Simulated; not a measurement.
# BHO (singlet): from Hartree-Fock to the top rungs at distance B1–O2 = 1.876 Å, cc-pVDZ, part 2 of 2

Gaussian basis; cc-pVDZ, core rule «outside noble gas», up to 2 orbitals frozen.

## 8. CCSDT(Q) on UHF

Contents of in.yaml:

```yaml
crystal:
  periodic: [false, false, false]
  atoms:
    - {symbol: B, position_ang: [0.000000, 0.000000, 0.234431]}
    - {symbol: O, position_ang: [0.000000, 0.000000, -1.641569]}
    - {symbol: H, position_ang: [0.000000, 0.000000, 1.407138]}
basis:
  gaussian: {orbitals: cc-pVDZ}
magnetization: {spin_polarized: true, initial_magnetization: 0}
correlation: {method: ccsdt_q, electrons: outside_noble_gas}
```

Command:

```console
dft run in.yaml --threads 1 --pin off --events-out ev --progress --plain --max-ram 2393MiB
```

Log (excerpt; [...] marks lines left out):

```text
Functional definition: HF
  name "HF"
  cite "Fock, Z. Phys. 61, 126 (1930) doi:10.1007/BF01340294"
  parent pbe
[...]
547 factors; integrals over basis functions are off by at most 1.3e-7 eV
[...]
mean field -2719.67471097 eV, -99.9462021663 hartree, gradient 2.5e-6 eV, S^2 1.243379; 24 other end points of the search recorded, 0 dependent functions left out
determinant -2719.67471097 eV, -99.9462021663 hartree, with singles and doubles -2726.64926825 eV, -100.2025124190 hartree
determinant -2718.95210767 eV, -99.9196469850 hartree, with singles and doubles -2725.08040094 eV, -100.1448576087 hartree
determinant -2718.83716495 eV, -99.9154229178 hartree, with singles and doubles -2726.96455053 eV, -100.2140988289 hartree
determinant -2718.82951836 eV, -99.9151419110 hartree, with singles and doubles -2726.91926736 eV, -100.2124347032 hartree
[...]
determinant -2718.83716495 eV, -99.9154229178 hartree, with singles and doubles -2727.10342113 eV, -100.2192022294 hartree
determinant -2718.82951836 eV, -99.9151419110 hartree, with singles and doubles -2727.07651794 eV, -100.2182135556 hartree
determinant -2718.66724536 eV, -99.9091784880 hartree, with singles and doubles -2726.90727582 eV, -100.2119940224 hartree
determinant -2718.54305702 eV, -99.9046146507 hartree, with singles and doubles -2727.07171325 eV, -100.2180369864 hartree
2 core orbitals not correlated: weight in the atoms' cores, before any rotation towards them, 1.000 or more for the frozen orbitals, at most 0.000 for the correlated occupied ones
reference -2719.67471097 eV, -99.9462021663 hartree; 5, 5 occupied and 26, 26 virtual orbitals, 547 factors
second order -5.26541513 eV of doubles, -0.00000000 eV of singles
cycle   1  -5.76907471 eV  change   -5.0e-1 eV  update   1.2e-1
[...]
cycle  37  -8.06935368 eV  change    5.3e-7 eV  update   2.3e-7
perturbative correction -0.31974237 eV, -0.0117503154 hartree
Total energy: -2728.06380702 eV, -100.2544957600 hartree
```

Wall time 22 s (1 thread of Intel Xeon Platinum 8259CL at 2.50GHz, shared host).

From the report: ⟨S²⟩ of the determinant 1.243 (pure singlet: 0.00); correlation -8.3891 eV; T1 0.210; largest double amplitude 0.34. The determinant is far from a pure spin state, so its energy mixes those of several spin states (harmless only where they are near-degenerate, as at dissociation).

## 9. CASSCF and MRCISD+Q, 2 electrons in 2 orbitals

Changes to in.yaml since step 8:

```diff
@@ -8,3 +8,2 @@
   gaussian: {orbitals: cc-pVDZ}
-magnetization: {spin_polarized: true, initial_magnetization: 0}
-correlation: {method: ccsdt_q, electrons: outside_noble_gas}
+correlation: {method: fic_mrcisd_q, electrons: outside_noble_gas, active_space: {window: {electrons: 2, orbitals: 2}}}
```

Launched as before.

Log (excerpt; [...] marks lines left out):

```text
Functional definition: HF
  name "HF"
  cite "Fock, Z. Phys. 61, 126 (1930) doi:10.1007/BF01340294"
  parent pbe
[...]
304 factors; integrals over basis functions are off by at most 6.8e-4 eV
[...]
mean field -2718.54302884 eV, -99.9046136154 hartree, gradient 8.6e-7 eV, S^2 0.000000; 3 other end points of the search recorded, 0 dependent functions left out; unrestricted orbitals would lower it
reference -2718.54302884 eV, -99.9046136154 hartree; 7, 7 occupied and 26, 26 virtual orbitals, 304 factors
state -2719.63520518 eV, -99.9447503552 hartree
contracted CI cycle   1: correlation 0.00000000 eV, 0.0000000000 hartree, residual 2.52e1 eV
contracted CI cycle   2: correlation -6.04618091 eV, -0.2221930503 hartree, residual 5.81e0 eV
contracted CI cycle   3: correlation -6.61445066 eV, -0.2430765782 hartree, residual 2.38e0 eV
[...]
contracted CI cycle   6: correlation -6.77092424 eV, -0.2488268764 hartree, residual 2.42e-1 eV
contracted CI cycle   7: correlation -6.77213348 eV, -0.2488713149 hartree, residual 1.01e-1 eV
contracted CI cycle   8: correlation -6.77235464 eV, -0.2488794425 hartree, residual 4.36e-2 eV
contracted CI cycle   9: correlation -6.77239257 eV, -0.2488808366 hartree, residual 2.04e-2 eV
contracted CI cycle  10: correlation -6.77240162 eV, -0.2488811689 hartree, residual 9.45e-3 eV
contracted CI cycle  11: correlation -6.77240353 eV, -0.2488812391 hartree, residual 4.57e-3 eV
contracted CI cycle  12: correlation -6.77240395 eV, -0.2488812547 hartree, residual 2.02e-3 eV
contracted CI cycle  13: correlation -6.77240403 eV, -0.2488812577 hartree, residual 9.44e-4 eV
contracted CI cycle  14: correlation -6.77240405 eV, -0.2488812584 hartree, residual 4.69e-4 eV
state -2719.63520518 eV, -99.9447503552 hartree; corrected -2727.45583128 eV, -100.2321530636 hartree
Total energy: -2727.45583128 eV, -100.2321530636 hartree
```

It took 1.2 s on 1 thread of Intel Xeon Platinum 8259CL at 2.50GHz, shared host.

From the report: 4 determinants; active occupations 1.87, 0.13.

## 10. CASSCF and NEVPT2, 2 electrons in 2 orbitals

Changes to in.yaml since step 9:

```diff
@@ -8,2 +8,2 @@
   gaussian: {orbitals: cc-pVDZ}
-correlation: {method: fic_mrcisd_q, electrons: outside_noble_gas, active_space: {window: {electrons: 2, orbitals: 2}}}
+correlation: {method: sc_nevpt2, electrons: outside_noble_gas, active_space: {window: {electrons: 2, orbitals: 2}}}
```

Same command.

Log:

```text
Functional definition: HF
  name "HF"
  cite "Fock, Z. Phys. 61, 126 (1930) doi:10.1007/BF01340294"
  parent pbe
  exchange = exact_x
  correlation = 0
304 factors; integrals over basis functions are off by at most 6.8e-4 eV
mean field evaluation 1: about -2708.9293 eV, gradient 5.5e1 eV
mean field evaluation 2: about -2708.9293 eV, gradient 5.5e1 eV
mean field evaluation 4: about -2717.9306 eV, gradient 7.4e0 eV
mean field evaluation 8: about -2718.5428 eV, gradient 2.4e-1 eV
mean field evaluation 16: about -2711.1508 eV, gradient 1.8e-2 eV
mean field -2718.54302884 eV, -99.9046136154 hartree, gradient 8.6e-7 eV, S^2 0.000000; 3 other end points of the search recorded, 0 dependent functions left out; unrestricted orbitals would lower it
reference -2718.54302884 eV, -99.9046136154 hartree; 7, 7 occupied and 26, 26 virtual orbitals, 304 factors
state -2719.63520518 eV, -99.9447503552 hartree
state -2719.63520518 eV, -99.9447503552 hartree; corrected -2726.38513457 eV, -100.1928056851 hartree
Total energy: -2726.38513457 eV, -100.1928056851 hartree
```

Wall time 1 s (1 thread of Intel Xeon Platinum 8259CL at 2.50GHz, shared host).

From the report: 4 determinants; active occupations 1.87, 0.13.

## 11. CASSCF and MRCISD+Q, 10 electrons in 9 orbitals

Changes to in.yaml since step 10:

```diff
@@ -8,2 +8,2 @@
   gaussian: {orbitals: cc-pVDZ}
-correlation: {method: sc_nevpt2, electrons: outside_noble_gas, active_space: {window: {electrons: 2, orbitals: 2}}}
+correlation: {method: fic_mrcisd_q, electrons: outside_noble_gas, active_space: {window: {electrons: 10, orbitals: 9}, shells: [{species: B, l: s, shell: 2}, {species: B, l: p, shell: 2}, {species: H, l: s, shell: 1}, {species: O, l: s, shell: 2}, {species: O, l: p, shell: 2}]}}
```

Same command.

Log (excerpt; [...] marks lines left out):

```text
Functional definition: HF
  name "HF"
  cite "Fock, Z. Phys. 61, 126 (1930) doi:10.1007/BF01340294"
  parent pbe
[...]
547 factors; integrals over basis functions are off by at most 1.3e-7 eV
[...]
mean field -2718.54305702 eV, -99.9046146507 hartree, gradient 8.6e-7 eV, S^2 0.000000; 3 other end points of the search recorded, 0 dependent functions left out; unrestricted orbitals would lower it
reference -2718.54305702 eV, -99.9046146507 hartree; 7, 7 occupied and 26, 26 virtual orbitals, 547 factors
state -2723.42182963 eV, -100.0839062373 hartree
contracted CI cycle   1: correlation 0.00000000 eV, 0.0000000000 hartree, residual 2.13e1 eV
contracted CI cycle   2: correlation -3.98035019 eV, -0.1462751716 hartree, residual 3.94e0 eV
contracted CI cycle   3: correlation -4.13373165 eV, -0.1519118361 hartree, residual 1.03e0 eV
contracted CI cycle   4: correlation -4.14437426 eV, -0.1523029448 hartree, residual 3.45e-1 eV
contracted CI cycle   5: correlation -4.14554535 eV, -0.1523459817 hartree, residual 9.34e-2 eV
contracted CI cycle   6: correlation -4.14563302 eV, -0.1523492034 hartree, residual 2.30e-2 eV
contracted CI cycle   7: correlation -4.14563927 eV, -0.1523494330 hartree, residual 6.20e-3 eV
contracted CI cycle   8: correlation -4.14563973 eV, -0.1523494500 hartree, residual 1.62e-3 eV
contracted CI cycle   9: correlation -4.14563976 eV, -0.1523494511 hartree, residual 4.40e-4 eV
state -2723.42182963 eV, -100.0839062373 hartree; corrected -2727.76831836 eV, -100.2436367521 hartree
Total energy: -2727.76831836 eV, -100.2436367521 hartree
Checks for a lower state left out: starts, orbital_swaps
```

It took 7 s on 1 thread of Intel Xeon Platinum 8259CL at 2.50GHz, shared host; peak memory 0.35 GiB.

From the report: 4,076 determinants; active occupations 2.00, 1.98, 1.90, 1.90, 1.89, 0.11, 0.10, 0.10, 0.02.

## 12. CASSCF and NEVPT2, 10 electrons in 9 orbitals

Contents of in.yaml:

```yaml
crystal:
  periodic: [false, false, false]
  atoms:
    - {symbol: B, position_ang: [0.000000, 0.000000, 0.234431]}
    - {symbol: O, position_ang: [0.000000, 0.000000, -1.641569]}
    - {symbol: H, position_ang: [0.000000, 0.000000, 1.407138]}
basis:
  gaussian: {orbitals: cc-pVDZ}
correlation: {method: sc_nevpt2, electrons: outside_noble_gas, active_space: {window: {electrons: 10, orbitals: 9}, shells: [{species: B, l: s, shell: 2}, {species: B, l: p, shell: 2}, {species: H, l: s, shell: 1}, {species: O, l: s, shell: 2}, {species: O, l: p, shell: 2}]}}
```

The command is unchanged.

Log:

```text
Functional definition: HF
  name "HF"
  cite "Fock, Z. Phys. 61, 126 (1930) doi:10.1007/BF01340294"
  parent pbe
  exchange = exact_x
  correlation = 0
547 factors; integrals over basis functions are off by at most 1.3e-7 eV
mean field evaluation 1: about -2708.9293 eV, gradient 5.5e1 eV
mean field evaluation 2: about -2708.9293 eV, gradient 5.5e1 eV
mean field evaluation 4: about -2717.9307 eV, gradient 7.4e0 eV
mean field evaluation 8: about -2718.5428 eV, gradient 2.4e-1 eV
mean field evaluation 16: about -2711.1508 eV, gradient 1.8e-2 eV
mean field -2718.54305702 eV, -99.9046146507 hartree, gradient 8.6e-7 eV, S^2 0.000000; 3 other end points of the search recorded, 0 dependent functions left out; unrestricted orbitals would lower it
reference -2718.54305702 eV, -99.9046146507 hartree; 7, 7 occupied and 26, 26 virtual orbitals, 547 factors
state -2723.42182963 eV, -100.0839062373 hartree
state -2723.42182963 eV, -100.0839062373 hartree; corrected -2726.93897500 eV, -100.2131589457 hartree
Total energy: -2726.93897500 eV, -100.2131589457 hartree
Checks for a lower state left out: starts, orbital_swaps
```

Run time: 4.9 s. Hardware: 1 thread of Intel Xeon Platinum 8259CL at 2.50GHz, shared host.

From the report: 4,076 determinants; active occupations 2.00, 1.98, 1.90, 1.90, 1.89, 0.11, 0.10, 0.10, 0.02.

## 13. How many determinants matter

Natural occupations of the CASSCF valence state about the gap (report; correlated orbitals 1 to 9): 1.997, 1.980, 1.898, 1.898, 1.890, 0.114, 0.104, 0.104, 0.015. The count of effectively unpaired electrons, Σ n²(2 − n)², is 0.24; a single determinant of this spin has 0.

## 14. All levels against the top one

No level here is safe as a reference; RCCSDT(Q) serves as a yardstick only. Rows without a time come out of other runs: HF, MP2 and CCSD of CCSD(T), CCSDT of CCSDT(Q), CASSCF and MRCISD of the multireference runs.

Differences are taken before rounding.

| method | energy from the lowest RHF (kJ/mol) | from RCCSDT(Q) (kJ/mol) | time |
| --- | --- | --- | --- |
| RHF | 0.0 | +938.2 |  |
| UHF | -109.2 | +829.0 |  |
| RMP2 | -722.1 | +216.1 |  |
| UMP2 | -617.2 | +321.0 |  |
| CISD | -727.6 | +210.6 | 0.9 s |
| RCCSD | -822.9 | +115.3 |  |
| UCCSD | -817.1 | +121.1 |  |
| RCCSD(T) | -891.8 | +46.4 | 0.57 s |
| UCCSD(T) | -868.1 | +70.1 | 10 s |
| BCCD(T) | -886.0 | +52.3 | 0.84 s |
| RCCSDT | -894.5 | +43.7 |  |
| UCCSDT | -887.8 | +50.4 |  |
| RCCSDT(Q) | -938.2 | 0 | 3.7 s |
| UCCSDT(Q) | -918.6 | +19.6 | 22 s |
| CASSCF pair | -105.4 | +832.8 |  |
| NEVPT2 pair | -756.6 | +181.6 | 1 s |
| MRCISD pair | -758.8 | +179.4 |  |
| MRCISD+Q pair | -860.0 | +78.3 | 1.2 s |
| CASSCF valence | -470.7 | +467.5 |  |
| NEVPT2 valence | -810.1 | +128.1 | 4.9 s |
| MRCISD valence | -870.7 | +67.5 |  |
| MRCISD+Q valence | -890.1 | +48.1 | 7 s |

Among the levels timed on like hardware and quicker than the yardstick, those that no quicker one beats, quickest first: RCCSD(T) (0.57 s, +46.4 kJ/mol).

The program flags UCCSD(T), RCCSDT(Q) as in doubt (see the logs), so the zero of the table is itself unsure.

## 15. Outcome

What follows sums up all 2 parts.

| quantity | value |
| --- | --- |
| RCCSDT(Q) below the RHF energy | -9.7238 eV |
| RMP2 from RCCSDT(Q) | +216.1 kJ/mol |
| UMP2 from RCCSDT(Q) | +321.0 kJ/mol |
| RCCSD from RCCSDT(Q) | +115.3 kJ/mol |
| RCCSD(T) from RCCSDT(Q) | +46.4 kJ/mol |
| UCCSD(T) from RCCSDT(Q) | +70.1 kJ/mol |
| UCCSDT(Q) from RCCSDT(Q) | +19.6 kJ/mol |
| NEVPT2 pair from RCCSDT(Q) | +181.6 kJ/mol |
| MRCISD+Q pair from RCCSDT(Q) | +78.3 kJ/mol |
| NEVPT2 valence from RCCSDT(Q) | +128.1 kJ/mol |
| T1 diagnostic | 0.122 |
| effectively unpaired electrons | 0.24 |

**Reading.** RCCSD(T) lands +46.4 kJ/mol from the yardstick (5.0 % of the correlation energy). CCSD(T) misses by +46.4 kJ/mol on the restricted determinant and by +70.1 kJ/mol on the unrestricted one; the two need not hold the same state or core. The occupations show some static correlation. Warnings: restricted reference is unstable; spin contamination; large T1 diagnostic.
